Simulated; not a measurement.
Chalcopyrite AgGaSe₂ was calculated with RPBE (plane waves, PAW).

Run with plane-wave cutoff 520 eV, 8×8×8 k mesh, Fermi–Dirac smearing 0.01 eV, no spin polarisation, scalar-relativistic PAW data made under PBE.

Shape and atoms are relaxed at each volume.

The direct gap at Γ against volume; x = 100 ln(V/26.865 Å³). One gap is withheld.

```
V (Å³/atom)      x  gap (eV)
-----------  -----  --------
25.790       -4.08         ?
26.328       -2.02     0.319
26.865        0.00     0.280
27.402        1.98     0.243
27.939        3.92     0.209
```

Q: Fit a straight line to the rows shown, give its slope, say how the volume deformation potential follows from it, and predict the withheld gap.

A: Means of the 4 rows: x̄ = 0.970, ȳ = 0.2627 eV. Σ(x − x̄)(y − ȳ) = -0.3634 and Σ(x − x̄)² = 19.604, so the slope is -0.0185 eV per unit of x, and the volume deformation potential dE_g/d ln V is 100 times this slope, since x = 100 ln(V/26.865 Å³). At x = -4.08: 0.2627 + (-0.0185) × (-4.08 − (0.970)) = 0.356 eV. The run gives 0.364 eV, 0.008 eV above the line, as the curve bends the same way over all rows.

Measured, for comparison: band gap 1.83 eV (temperature not stated, no zero-point or thermal correction, direct or pseudo-direct at Γ; as tabulated in Ghosh et al. (2024), arXiv:2401.16805).

Spin–orbit coupling is not included.

Note: the cell is over a tenth larger than the published one, as RPBE tends to overestimate volumes.

The program is a code for electronic structure.
